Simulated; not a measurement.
Species: CS2, charge 0, singlet. CS2 (methanedithione, SMILES S=C=S).
B3LYP-D3(BJ)/def2-TZVP minimum from the program:
```xyz
3

S      0.0000     0.0000    -1.5527
C      0.0000     0.0000     0.0000
S      0.0000     0.0000     1.5527
```
Charge 0, spin multiplicity 1.

Total energies in hartree. Open shells are spin-unrestricted; no spin-orbit coupling. Correlated methods leave the cores frozen. No relativity.

| species | HF/cc-pV(T+d)Z | CCSD(T)/cc-pV(T+d)Z | HF/cc-pV(Q+d)Z | CCSD(T)/cc-pV(Q+d)Z | CCSDT(Q)/cc-pV(T+d)Z |
|---|---|---|---|---|---|
| 1: CS2 (SMILES S=C=S) | -832.97161 | -833.51376 | -832.98064 | -833.55780 | -833.51736 |
| 2: S (triplet) | -397.50938 | -397.65444 | -397.51264 | -397.66785 | -397.65537 |
| 3: C (triplet) | -37.69157 | -37.78076 | -37.69331 | -37.78654 | -37.78126 |

Q: Work out the enthalpy of formation at 298 K (by atomisation, with harmonic B3LYP-D3(BJ) thermal terms and the atoms' measured values of the G2/97 table; no spin-orbit terms) in kcal/mol: take Hartree-Fock from cc-pV(Q+d)Z, extrapolate the CCSD(T) correlation energy as X^-3 (X = 3, 4), and add CCSDT(Q) - CCSD(T) in cc-pV(T+d)Z. The further terms named in the bracket sum to +0.48740 hartree. 1 hartree = 627.51 kcal/mol.

A: 
Species 1: correlation (64·(-0.57716) - 27·(-0.54215))/37 = -0.60271; step -0.00360; E1 = -832.98064 + (-0.60271) + (-0.00360) = -833.58695
Species 2: correlation (64·(-0.15521) - 27·(-0.14506))/37 = -0.16262; step -0.00093; E2 = -397.51264 + (-0.16262) + (-0.00093) = -397.67619
Species 3: correlation (64·(-0.09323) - 27·(-0.08919))/37 = -0.09618; step -0.00050; E3 = -37.69331 + (-0.09618) + (-0.00050) = -37.78999
+1·E1 -2·E2 -1·E3 +0.48740 = 0.04282 hartree = 26.9 kcal/mol. Measured: 28.0 kcal/mol, 117.2 kJ/mol (G2/97 table in ASE (Curtiss et al.)); atomic spin-orbit terms, which the calculations lack, would raise the computed values. The composite differs from it by -1.1 kcal/mol; core, relativistic and spin-orbit terms are not in it.
